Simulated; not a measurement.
With DFT-HSE06 with PAW potentials, BaTiO3 in the tetragonal phase (P4mm; Ti on 1b, Ba on 1a, O on 1b, O on 2c) relaxes to a = 3.950 Å, c = 4.136 Å.

The Kohn–Sham gap is 3.37 eV (indirect). The valence maximum lies at A and the conduction minimum at Γ. Gap from HSE06 with spin–orbit coupling: 3.37 eV (at the special points and the edges found without it).

The bulk modulus is 93.5 GPa. Bader charges are Ti +2.37, Ba +1.59, O -1.34 to -1.29 e.

Measured, for comparison: gap (eV) 3.26 [optical gap; temperature not stated; as given in Jiangang He, Cesare Franchini, Journal of Physics Condensed Matter (2017), arXiv:1706.08159] against 3.37 (3.37 with spin–orbit coupling). The calculation is for a static lattice.

The HSE06 relaxation kept the symmetry of its start. No spin polarisation was allowed. The hybrid was solved on a coarse mesh, the path and, where they were found, the r²SCAN edge points; its band edges are the extreme levels among these. Spin–orbit coupling is left out wherever it is not named.

Potentials: the later of the program's two PAW sets.
